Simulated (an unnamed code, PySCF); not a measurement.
For zinc-blende GaP, rVV10 (plane waves, PAW; the unnamed code) gives:

```
Item                                  Result
------------------------------  ------------
equilibrium lattice constant a       5.525 Å
bulk modulus                        75.2 GPa
cohesive energy                 3.59 eV/atom
```

**Question.** What does CCSD(T) (GTH pseudopotentials, Gaussian basis; PySCF) give for the same quantities?

**Answer.** 
- lattice constant a: 5.520 Å (the same within what this calculation can resolve)
- bulk modulus: 85.5 GPa (increases by 14 %)
- cohesive energy: 3.73 eV/atom (grows by 0.14 eV/atom)

For comparison: lattice constant a 5.439 Å (measured, static lattice: zero-point anharmonic expansion removed; as tabulated in Mejia-Rodriguez and Trickey (2018), arXiv:1807.09216); bulk modulus 89.6 GPa (measured, 0 K value with the zero-point phonon effect removed; as tabulated in Mejia-Rodriguez and Trickey (2018), arXiv:1807.09216); cohesive energy 3.61 eV/atom (measured, static lattice: zero-point vibration energy added, our sources range from 3.61 to 3.69; as tabulated in Mejia-Rodriguez and Trickey (2018), arXiv:1807.09216).

The CCSD(T) values are a composite: local natural orbitals with an MP2 correction, extrapolated from k-meshes of at most 4×4×4, with pseudopotentials made for Hartree–Fock. Their distance from measurement therefore includes these approximations and isn't that of CCSD(T) alone.

Changes are worked out from the printed values.

Unless a cell is named, each level is at its own relaxed cell (rVV10 21.08, CCSD(T) 21.02 Å³/atom).

The unnamed code's density-functional and Hartree–Fock values are scalar-relativistic unless marked +SOC, with PAW data made under PBE.
